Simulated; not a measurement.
**Al2H (doublet): one geometry, many settings at scale of all distances = 1.288**

Aim: run Al2H (doublet) at one geometry under a spread of methods and options, and see what each costs and gives.

Method: the settings change from run to run; program: unnamed code, Gaussian basis.

19 further runs of the same task are left out: 1 for a known fault of the program, 1 for a mislabelled method, 14 that didn't finish, 3 set aside as unsound or not needed.

**1. What is computed**

The geometry derives from a PBE0/def2-TZVP stationary point (not a proven minimum). All distances are scaled together.

3 atoms, charge 0, spin multiplicity 2.

Atoms are counted from 1 here; the program's logs count them from 0.

No contacts short enough for the rule that draws bonds.

Coordinates:

```xyz
3

Al    0.00000    0.00000    0.45411
Al    0.00000    0.00000   -2.99379
H     0.00000    0.00000    2.53968
```

**2. CISDT/STO-3G**

File in.yaml:

```yaml
crystal:
  periodic: [false, false, false]
  atoms:
    - {symbol: Al, position_ang: [0.000000, 0.000000, 0.454109]}
    - {symbol: Al, position_ang: [0.000000, 0.000000, -2.993787]}
    - {symbol: H, position_ang: [0.000000, 0.000000, 2.539678]}
basis:
  gaussian: {orbitals: STO-3G}
magnetization: {spin_polarized: false, initial_magnetization: 1}
hamiltonian: {pseudopotentials: {relativity: none}}
correlation: {active_space: {ras: {orbitals: [3, 1, 5], electrons: 7, max_holes: 3, max_particles: 3}, fixed_orbitals: true}}
```

Command:

```
$ dft run in.yaml --threads 1 --pin off --events-out ev --progress --plain --max-ram 2393MiB
```

The program printed:

```text
Functional definition: HF
  name "HF"
  cite "Fock, Z. Phys. 61, 126 (1930) doi:10.1007/BF01340294"
  parent pbe
  exchange = exact_x
  correlation = 0
194 factors; integrals over basis functions are off by at most 5.0e-5 eV
mean field evaluation 1: about -13012.8051 eV, gradient 1.2e1 eV
mean field evaluation 2: about -13012.8233 eV, gradient 1.2e1 eV
mean field evaluation 4: about -13015.0029 eV, gradient 5.5e-1 eV
mean field evaluation 8: about -13015.0028 eV, gradient 1.9e-5 eV
mean field evaluation 16: about -13015.0832 eV, gradient 2.7e-1 eV
mean field evaluation 32: about -13014.7153 eV, gradient 6.2e0 eV
mean field evaluation 64: about -13015.1466 eV, gradient 2.2e-1 eV
mean field evaluation 96: about -13015.0028 eV, gradient 3.3e-6 eV
mean field -13015.15925152 eV, -478.2982805016 hartree, gradient 4.6e-7 eV, S^2 0.750000; 9 other end points of the search recorded, 0 dependent functions left out
reference -13015.15925152 eV, -478.2982805016 hartree; 14, 13 occupied and 5, 6 virtual orbitals, 194 factors
state -13017.23392201 eV, -478.3745232358 hartree
Total energy: -13017.23392201 eV, -478.3745232358 hartree
```

Wall time 0.66 s (1 thread of Intel Xeon Platinum 8488C, shared host).

From the report: 784 determinants.

**3. CASCI(3,2)/6-31G**

File in.yaml:

```yaml
crystal:
  periodic: [false, false, false]
  atoms:
    - {symbol: Al, position_ang: [0.000000, 0.000000, 0.454109]}
    - {symbol: Al, position_ang: [0.000000, 0.000000, -2.993787]}
    - {symbol: H, position_ang: [0.000000, 0.000000, 2.539678]}
basis:
  gaussian: {orbitals: 6-31G}
magnetization: {spin_polarized: false, initial_magnetization: 1}
correlation: {active_space: {window: {electrons: 3, orbitals: 2}, fixed_orbitals: true}}
scf: {lower_state_search: full}
```

Same command.

The program printed, shortened:

```text
Functional definition: HF
  name "HF"
  cite "Fock, Z. Phys. 61, 126 (1930) doi:10.1007/BF01340294"
  parent pbe
[...]
308 factors; integrals over basis functions are off by at most 1.5e-4 eV
[...]
mean field -13177.55256965 eV, -484.2661248687 hartree, gradient 3.1e-6 eV, S^2 0.750000; 19 other end points of the search recorded, 0 dependent functions left out
reference -13177.55256965 eV, -484.2661248687 hartree; 14, 13 occupied and 14, 15 virtual orbitals, 308 factors
state -13177.55256965 eV, -484.2661248687 hartree
Total energy: -13177.55256965 eV, -484.2661248687 hartree
```

It took 1.1 s on 1 thread of Intel Xeon Platinum 8488C, shared host.

From the report: 1 determinant; active occupations 2.00, 1.00. With so small a space the active step adds no correlation: the energy is the mean field's.

**4. BCCD(T) on ROHF/6-31G**

File in.yaml:

```yaml
crystal:
  periodic: [false, false, false]
  atoms:
    - {symbol: Al, position_ang: [0.000000, 0.000000, 0.454109]}
    - {symbol: Al, position_ang: [0.000000, 0.000000, -2.993787]}
    - {symbol: H, position_ang: [0.000000, 0.000000, 2.539678]}
basis:
  gaussian: {orbitals: 6-31G, point_charges: [{charge: 0.50, position_ang: [3.116, -0.632, -0.456]}]}
magnetization: {spin_polarized: false, initial_magnetization: 1}
correlation: {method: bccd_t, electrons: outside_noble_gas}
output: {forces: true}
```

Same command.

The program printed, shortened:

```text
Functional definition: HF
  name "HF"
  cite "Fock, Z. Phys. 61, 126 (1930) doi:10.1007/BF01340294"
  parent pbe
[...]
308 factors; integrals over basis functions are off by at most 1.5e-4 eV
[...]
mean field -13177.59442807 eV, -484.2676631372 hartree, gradient 7.4e-6 eV, S^2 0.750000; 17 other end points of the search recorded, 0 dependent functions left out
[...]
determinant -13177.59442807 eV, -484.2676631372 hartree, with singles and doubles -13180.05324554 eV, -484.3580230125 hartree
determinant -13177.38934922 eV, -484.2601266284 hartree, with singles and doubles -13179.78907187 eV, -484.3483148093 hartree
determinant -13176.72312463 eV, -484.2356433266 hartree, with singles and doubles -13179.13281570 eV, -484.3241978400 hartree
determinant -13175.25979423 eV, -484.1818669263 hartree, with singles and doubles -13178.23469956 eV, -484.2911926805 hartree
[...]
10 core orbitals not correlated: weight in the atoms' cores, before any rotation towards them, 1.000 or more for the frozen orbitals, at most 0.000 for the correlated occupied ones
reference -13177.59442807 eV, -484.2676631372 hartree; 4, 3 occupied and 14, 15 virtual orbitals, 308 factors
second order -1.49085772 eV of doubles, -0.00461890 eV of singles
cycle   1  -2.46845305 eV  change   -1.4e-2 eV  update   3.4e-2
[...]
cycle  24  -2.44042933 eV  change   -2.0e-8 eV  update   8.1e-8
perturbative correction -0.07067127 eV, -0.0025971213 hartree
[...]
Total energy: -13180.10552867 eV, -484.3599443822 hartree
Atom 0 at     0.000000     0.000000     0.454109 Å, force     0.150296    -0.030483     1.155810 eV/Å
Atom 1 at     0.000000     0.000000    -2.993787 Å, force     0.043785    -0.008881     0.585550 eV/Å
Atom 2 at     0.000000     0.000000     2.539678 Å, force    -0.031384     0.006365    -1.719425 eV/Å
Dipole moment:    -0.311068     0.063092    -0.742729 e Å
```

Run time: 4.2 s. Hardware: 1 thread of Intel Xeon Platinum 8488C, shared host.

From the report: correlation -2.5111 eV; largest double amplitude 0.11.

**5. CISD/def2-SVPD**

File in.yaml:

```yaml
crystal:
  periodic: [false, false, false]
  atoms:
    - {symbol: Al, position_ang: [0.000000, 0.000000, 0.454109]}
    - {symbol: Al, position_ang: [0.000000, 0.000000, -2.993787]}
    - {symbol: H, position_ang: [0.000000, 0.000000, 2.539678]}
basis:
  gaussian: {orbitals: def2-SVPD}
magnetization: {spin_polarized: false, initial_magnetization: 1}
correlation: {active_space: {ras: {orbitals: [3, 1, 42], electrons: 7, max_holes: 2, max_particles: 2}, fixed_orbitals: true}}
output: {forces: true}
```

The command is unchanged.

The program printed, shortened:

```text
Functional definition: HF
  name "HF"
  cite "Fock, Z. Phys. 61, 126 (1930) doi:10.1007/BF01340294"
  parent pbe
[...]
503 factors; integrals over basis functions are off by at most 1.1e-3 eV
[...]
mean field -13174.17242104 eV, -484.1419066983 hartree, gradient 2.9e-6 eV, S^2 0.750000; 13 other end points of the search recorded, 0 dependent functions left out
reference -13174.17242104 eV, -484.1419066983 hartree; 14, 13 occupied and 42, 43 virtual orbitals, 503 factors
state -13177.47306043 eV, -484.2632029587 hartree
[...]
Total energy: -13177.47306043 eV, -484.2632029587 hartree
Atom 0 at     0.000000     0.000000     0.454109 Å, force    -0.000000     0.000000     1.802356 eV/Å
Atom 1 at     0.000000     0.000000    -2.993787 Å, force     0.000000    -0.000000     0.311354 eV/Å
Atom 2 at     0.000000     0.000000     2.539678 Å, force     0.000000     0.000000    -2.113710 eV/Å
Dipole moment:    -0.000000    -0.000000    -0.314952 e Å
```

Run time: 7.5 s. Hardware: 1 thread of Intel Xeon Platinum 8488C, shared host.

From the report: 12,754 determinants.

**6. NEVPT2(7,4)/6-31G**

File in.yaml:

```yaml
crystal:
  periodic: [false, false, false]
  atoms:
    - {symbol: Al, position_ang: [0.000000, 0.000000, 0.454109]}
    - {symbol: Al, position_ang: [0.000000, 0.000000, -2.993787]}
    - {symbol: H, position_ang: [0.000000, 0.000000, 2.539678]}
basis:
  gaussian: {orbitals: 6-31G}
magnetization: {spin_polarized: false, initial_magnetization: 1}
hamiltonian: {pseudopotentials: {relativity: scalar}}
correlation: {method: sc_nevpt2, electrons: outside_noble_gas, active_space: {window: {electrons: 7, orbitals: 4}}}
```

Launched as before.

The program printed, shortened:

```text
Functional definition: HF
  name "HF"
  cite "Fock, Z. Phys. 61, 126 (1930) doi:10.1007/BF01340294"
  parent pbe
[...]
308 factors; integrals over basis functions are off by at most 1.5e-4 eV
[...]
mean field -13199.13986759 eV, -485.0594434355 hartree, gradient 3.3e-6 eV, S^2 0.750000; 13 other end points of the search recorded, 0 dependent functions left out
reference -13199.13986759 eV, -485.0594434355 hartree; 14, 13 occupied and 14, 15 virtual orbitals, 308 factors
state -13199.13986759 eV, -485.0594434356 hartree
state -13199.13986759 eV, -485.0594434356 hartree; corrected -13200.25022554 eV, -485.1002483377 hartree
Total energy: -13200.25022554 eV, -485.1002483377 hartree
Relativity: scalar
```

Wall time 1.7 s (1 thread of Intel Xeon Platinum 8488C, shared host).

From the report: 1 determinant; active occupations 2.00, 2.00, 2.00, 1.00.

**7. BCCD on UHF/6-31G**

File in.yaml:

```yaml
crystal:
  periodic: [false, false, false]
  atoms:
    - {symbol: Al, position_ang: [0.000000, 0.000000, 0.454109]}
    - {symbol: Al, position_ang: [0.000000, 0.000000, -2.993787]}
    - {symbol: H, position_ang: [0.000000, 0.000000, 2.539678]}
basis:
  gaussian: {orbitals: 6-31G}
magnetization: {spin_polarized: true, initial_magnetization: 1}
correlation: {method: bccd, electrons: all}
scf: {lower_state_search: full}
```

Launched as before.

The program printed, shortened:

```text
Functional definition: HF
  name "HF"
  cite "Fock, Z. Phys. 61, 126 (1930) doi:10.1007/BF01340294"
  parent pbe
[...]
308 factors; integrals over basis functions are off by at most 1.5e-4 eV
[...]
mean field -13177.56111439 eV, -484.2664388820 hartree, gradient 2.9e-6 eV, S^2 0.754260; 19 other end points of the search recorded, 0 dependent functions left out
determinant -13177.56111439 eV, -484.2664388820 hartree, with singles and doubles -13180.07603209 eV, -484.3588604029 hartree
determinant -13176.92807319 eV, -484.2431750471 hartree, with singles and doubles -13179.43139908 eV, -484.3351705768 hartree
determinant -13176.02002225 eV, -484.2098047905 hartree, with singles and doubles -13178.04919724 eV, -484.2843755959 hartree
determinant -13174.95245770 eV, -484.1705725169 hartree, with singles and doubles -13178.00672148 eV, -484.2828146407 hartree
reference -13177.56111439 eV, -484.2664388820 hartree; 14, 13 occupied and 14, 15 virtual orbitals, 308 factors
second order -1.61790092 eV of doubles, -0.00000000 eV of singles
cycle   1  -2.51637454 eV  change   -1.5e-3 eV  update   1.8e-2
[...]
cycle   9  -2.50249927 eV  change    7.7e-6 eV  update   3.0e-5
Total energy: -13180.06361365 eV, -484.3584040338 hartree
```

Run time: 4.8 s. Hardware: 1 thread of Intel Xeon Platinum 8488C, shared host.

From the report: ⟨S²⟩ of the determinant 0.754 (pure doublet: 0.75); correlation -2.5025 eV; largest double amplitude 0.09.

**8. CASSCF(3,2)/6-31G**

Changes to in.yaml since step 7:

```diff
@@ -8,4 +8,4 @@
   gaussian: {orbitals: 6-31G}
-magnetization: {spin_polarized: true, initial_magnetization: 1}
-correlation: {method: bccd, electrons: all}
+magnetization: {spin_polarized: false, initial_magnetization: 1}
+correlation: {active_space: {window: {electrons: 3, orbitals: 2}}}
 scf: {lower_state_search: full}
```

The command is unchanged.

The program printed, shortened:

```text
Functional definition: HF
  name "HF"
  cite "Fock, Z. Phys. 61, 126 (1930) doi:10.1007/BF01340294"
  parent pbe
[...]
308 factors; integrals over basis functions are off by at most 1.5e-4 eV
[...]
mean field -13177.55256965 eV, -484.2661248687 hartree, gradient 3.1e-6 eV, S^2 0.750000; 19 other end points of the search recorded, 0 dependent functions left out
reference -13177.55256965 eV, -484.2661248687 hartree; 14, 13 occupied and 14, 15 virtual orbitals, 308 factors
state -13177.55256965 eV, -484.2661248687 hartree
Total energy: -13177.55256965 eV, -484.2661248687 hartree
```

Wall time 2.4 s (1 thread of Intel Xeon Platinum 8488C, shared host).

From the report: 2 determinants; active occupations 2.00, 1.00. With so small a space the active step adds no correlation: the energy is the mean field's.

**9. MP2 on UHF/6-31++G****

File in.yaml:

```yaml
crystal:
  periodic: [false, false, false]
  atoms:
    - {symbol: Al, position_ang: [0.000000, 0.000000, 0.454109]}
    - {symbol: Al, position_ang: [0.000000, 0.000000, -2.993787]}
    - {symbol: H, position_ang: [0.000000, 0.000000, 2.539678]}
basis:
  gaussian: {orbitals: "6-31++G**"}
magnetization: {spin_polarized: true, initial_magnetization: 1}
correlation: {method: mp2, electrons: outside_noble_gas}
scf: {lower_state_search: full}
output: {forces: true}
```

Same command.

The program printed, shortened:

```text
Functional definition: HF
  name "HF"
  cite "Fock, Z. Phys. 61, 126 (1930) doi:10.1007/BF01340294"
  parent pbe
[...]
417 factors; integrals over basis functions are off by at most 1.2e-3 eV
[...]
mean field -13177.85955621 eV, -484.2774064165 hartree, gradient 2.6e-6 eV, S^2 0.759815; 17 other end points of the search recorded, 0 dependent functions left out
10 core orbitals not correlated: weight in the atoms' cores, before any rotation towards them, 1.000 or more for the frozen orbitals, at most 0.000 for the correlated occupied ones
reference -13177.85955621 eV, -484.2774064165 hartree; 4, 3 occupied and 38, 39 virtual orbitals, 417 factors
second order -2.27031413 eV of doubles, -0.00000000 eV of singles
[...]
Total energy: -13180.12987034 eV, -484.3608389220 hartree
Atom 0 at     0.000000     0.000000     0.454109 Å, force    -0.000000    -0.000000     1.923622 eV/Å
Atom 1 at     0.000000     0.000000    -2.993787 Å, force     0.000000     0.000000     0.303185 eV/Å
Atom 2 at     0.000000     0.000000     2.539678 Å, force    -0.000000    -0.000000    -2.226806 eV/Å
Dipole moment:     0.000000     0.000000    -0.249547 e Å
```

It took 3.7 s on 1 thread of Intel Xeon Platinum 8488C, shared host.

From the report: ⟨S²⟩ of the determinant 0.760 (pure doublet: 0.75).

**10. NEVPT4(SD)(1,9)/6-31G**

File in.yaml:

```yaml
crystal:
  periodic: [false, false, false]
  atoms:
    - {symbol: Al, position_ang: [0.000000, 0.000000, 0.454109]}
    - {symbol: Al, position_ang: [0.000000, 0.000000, -2.993787]}
    - {symbol: H, position_ang: [0.000000, 0.000000, 2.539678]}
basis:
  gaussian: {orbitals: 6-31G}
magnetization: {spin_polarized: false, initial_magnetization: 1}
correlation: {method: fic_nevpt4_sd, electrons: outside_noble_gas, active_space: {window: {electrons: 1, orbitals: 9}}}
accuracy: high
```

Same command.

The program printed, shortened:

```text
Functional definition: HF
  name "HF"
  cite "Fock, Z. Phys. 61, 126 (1930) doi:10.1007/BF01340294"
  parent pbe
[...]
567 factors; integrals over basis functions are off by at most 3.6e-9 eV
[...]
mean field -13177.55258586 eV, -484.2661254645 hartree, gradient 7.0e-8 eV, S^2 0.750000; 14 other end points of the search recorded, 0 dependent functions left out
reference -13177.55258586 eV, -484.2661254645 hartree; 14, 13 occupied and 14, 15 virtual orbitals, 567 factors
state -13177.55258586 eV, -484.2661254645 hartree
state -13177.55258586 eV, -484.2661254645 hartree; corrected -13179.64230369 eV, -484.3429211783 hartree
WARN: 8 active orbitals are nearly empty or full. The corrections depend on them more than the energy does, and are more stable in an active space without them
Total energy: -13179.64230369 eV, -484.3429211783 hartree
```

Run time: 5.5 s. Hardware: 1 thread of Intel Xeon Platinum 8488C, shared host; peak memory 0.32 GiB.

From the report: 2 determinants; active occupations 1.00, 0.00, 0.00, 0.00, 0.00, 0.00, 0.00, 0.00, 0.00. The report marks this result as in doubt.

**11. All runs side by side**

Where basis and cores are those of an earlier FCI/6-31G run (-13179.9806 eV), and the state is the same kind, the miss against it is given. † marks a result that the program doubts.

| level | correlated | functions | energy (eV) | from FCI (meV) | time |
| --- | --- | --- | --- | --- | --- |
| CISDT/STO-3G | outside noble gas | 19 | -13017.2339 |  | 0.66 s |
| CASCI(3,2)/6-31G |  | 28 | -13177.5526 | 2428.1 | 1.1 s |
| BCCD(T) on ROHF/6-31G (beside a point charge) | outside noble gas | 28 | -13180.1055 |  | 4.2 s |
| CISD/def2-SVPD | outside noble gas | 56 | -13177.4731 |  | 7.5 s |
| NEVPT2(7,4)/6-31G (relativity set) | outside noble gas | 28 | -13200.2502 |  | 1.7 s |
| BCCD on UHF/6-31G | all | 28 | -13180.0636 |  | 4.8 s |
| CASSCF(3,2)/6-31G |  | 28 | -13177.5526 | 2428.1 | 2.4 s |
| MP2 on UHF/6-31++G** | outside noble gas | 52 | -13180.1299 |  | 3.7 s |
| NEVPT4(SD)(1,9)/6-31G † | outside noble gas | 28 | -13179.6423 | 338.3 | 5.5 s |

**12. Summary of results**

| quantity | value |
| --- | --- |
| runs | 9 |
| quickest | CISDT/STO-3G, 0.66 s |
| slowest | CISD/def2-SVPD, 7.5 s |

In words: Total energies in different bases, with other cores or another treatment of relativity can't be set against each other. CISD/def2-SVPD took 11 times as long as CISDT/STO-3G; the jobs differ in more than the method. Hartree-Fock, CASSCF and CASCI lack dynamic correlation by design.
